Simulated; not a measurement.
**Data sheet: Cu (DFT)**

Cu (fcc (Cu type), Fm-3m), a = 3.563 Å, b = 3.563 Å, c = 3.563 Å, α = 90.00°, β = 90.00°, γ = 90.00°; the cell used has 1 atom.

Space group Fm-3m (No. 225), fcc (Cu type); conventional cell a = 3.5633 Å, b = 3.5633 Å, c = 3.5633 Å, α = 90.00°, β = 90.00°, γ = 90.00°.

Method: plane-wave PAW PBEsol. Structure relaxed to zero pressure with the same functional. Other levels are named where they apply.

Cell and energy:

```
Property              Value
---------------  ----------
Volume per atom    11.31 Å³
Density          9.33 g/cm³
```

Electronic structure:

```
Property                                                                    Result
------------------------------------  --------------------------------------------
Electronic character                                             metallic (no gap)
Density of states at the Fermi level  0.30 states/eV per atom (mean over ±0.08 eV)
```

Mechanics:

```
Item                                                                          Result
--------------------------------------------  --------------------------------------
Bulk modulus (Birch–Murnaghan fit)                                           168 GPa
Pressure derivative B′                                                           5.0
Elastic constants (relaxed ions, GPa)               C11 = 210, C12 = 147, C44 = 93.8
Mechanical stability                          stable (all eigenvalues of C positive)
Hill bulk and shear moduli                                          168 and 60.3 GPa
Young's modulus                                                              162 GPa
Poisson's ratio                                                                 0.34
Debye temperature from the elastic constants                                   379 K
```

Measured values beside these (the calculation is for a static lattice, so differences also hold thermal and zero-point effects unless the basis says static lattice):

| quantity | measured | PBEsol | basis and source |
|---|---|---|---|
| a (Å) | 3.595 | 3.563 | static lattice; 0 K; as given in Gábor I. Csonka, John P. Perdew, Adrienn Ruzsinszky et al., Physical Review B (2009), arXiv:0903.4037 |
| B₀ (GPa) | 144 | 168 | static lattice; 0 K; 0 K value with the zero-point phonon effect removed; as given in Daniel Mejia-Rodriguez, S. B. Trickey, Physical review. B. (2018), arXiv:1807.09216 |
| C11 (GPa) | 176 | 210 | 0 K or low temperature; 0 K; extrapolated to 0 K; zero-point effects included; as given in Cristiano Malica, Andrea Dal Corso, Journal of Physics Condensed Matter (2021), arXiv:2109.00459 |
| C12 (GPa) | 125 | 147 | 0 K or low temperature; 0 K; extrapolated to 0 K; zero-point effects included; as given in Cristiano Malica, Andrea Dal Corso, Journal of Physics Condensed Matter (2021), arXiv:2109.00459 |
| C44 (GPa) | 81.8 | 93.8 | 0 K or low temperature; 0 K; extrapolated to 0 K; zero-point effects included; as given in Cristiano Malica, Andrea Dal Corso, Journal of Physics Condensed Matter (2021), arXiv:2109.00459 |

The PBEsol relaxation kept the symmetry of its start. The run is not spin-polarised. As this level gives no gap, shear constants depend on the k-mesh and smearing (Fermi–Dirac, 0.1 eV here).

Potentials: the earlier of the program's two PAW sets. The files were generated under PBE; for other functionals the program regenerates the frozen cores, and for LDA and PBEsol the local potential too.
